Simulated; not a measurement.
Lattice thermal conductivity (direction average) of zinc blende GaP from a three-phonon Boltzmann calculation with natural isotopes, LDA functional, plane-wave PAW; third-order constants from a 54-atom supercell out to 4.9 Å, harmonic mesh 6×6×6, k mesh 6×6×6, scattering mesh 17×17×17. Dynamical quadrupoles are not included in the interpolation of the phonons between the solved wave vectors.

```csv
T (K),κ (W/m/K)
200,218
250,171
300,142
400,107
500,86.4
600,72.6
800,55.2
1000,?
```

Problem. Fit a power law y = A x^b to κ (y) against T (x) over the rows shown, predict the withheld row, and say how far to trust it.

Solution. With u = ln x and v = ln y, the means are 5.973 and 4.701, Σ(u−ū)(v−v̄) = -1.455 and Σ(u−ū)² = 1.476, so the slope is -0.986 and the intercept 10.59. The largest residual of the fit is 3.9. At x = 1000 it predicts 43.8; the computed value is 44.6, so the extrapolation misses by -0.8 (-1.7 %). The form of the fit is imposed, not derived, and one withheld row is a single test of it.

Computed at 300 K against measurement: lattice thermal conductivity 142 computed, 100 measured W/(m K) (+42 %; Cormac Toher, Corey Oses, Jose J. Plata et al., Physical Review Materials (2017), arXiv:1611.05714).  

Supercell, cutoff and meshes were set by a common rule and not converged for this crystal in particular.

The crystal is held in this phase throughout; melting and phase transitions are not modelled.
